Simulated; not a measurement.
# PbCl2 (Pnma, No. 62)

All values below come from PBE0 (PAW).

Settings: plane-wave cutoff 460 eV, 6×4×4 k mesh (along the axes of the cell as run), Fermi–Dirac smearing 0.01 eV, scalar-relativistic PAW data made under PBE.

Cell (measured lattice):

```
PbCl2
1.0
    4.53420     0.00000     0.00000
    0.00000     7.62040     0.00000
    0.00000     0.00000     9.04520
Pb Cl
4 8
Cartesian
  1.13355   5.62157   5.39003
  1.13355   1.81137   8.17777
  3.40065   1.99883   3.65517
  3.40065   5.80903   0.86743
  1.13355   4.76275   8.33696
  1.13355   0.95255   5.23084
  3.40065   2.85765   0.70824
  3.40065   6.66785   3.81436
  1.13355   3.96413   3.04823
  1.13355   0.15393   1.47437
  3.40065   3.65627   5.99697
  3.40065   7.46647   7.57083
```

For PbCl2 (Pnma, No. 62), the band gap is 5.40 eV and the smallest direct gap on the k points sampled is 5.59 eV. The Γ–Γ gap is 6.10 eV.

Measured, for comparison: band gap 4.86 eV (temperature not stated, no zero-point or thermal correction; as tabulated in Jishi et al. (2016), arXiv:1606.03425).

Note: cell and atoms aren't relaxed at this level (largest force component 0.50 eV/Å, pressure 0.8 GPa).

Spin–orbit coupling is not included; with these elements it can move the gap by several tenths of an eV or more.

Static lattice: no zero-point or thermal effects.

Cost on a shared machine: around 100 core-minutes (rough).
